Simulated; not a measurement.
### Question
Ta (bcc (W type), space group No. 229) is relaxed with plane-wave PAW r²SCAN+D4. What lattice parameters of the conventional cell result?

### Answer
a = 3.301 Å.

Measured, for comparison: a (Å) 3.299 [static lattice; 0 K; as given in Daniel Mejia-Rodriguez, S. B. Trickey, Physical review. B. (2018), arXiv:1807.09216] against 3.301. The calculation is for a static lattice.

Space group Im-3m (bcc (W type)). The r²SCAN+D4 relaxation kept the symmetry of its start. No spin polarisation was allowed. The pairwise dispersion correction was not fitted to metals. Scalar-relativistic: spin–orbit coupling is off unless named, which matters more the heavier the elements.

Potentials: the later of the program's two PAW sets.
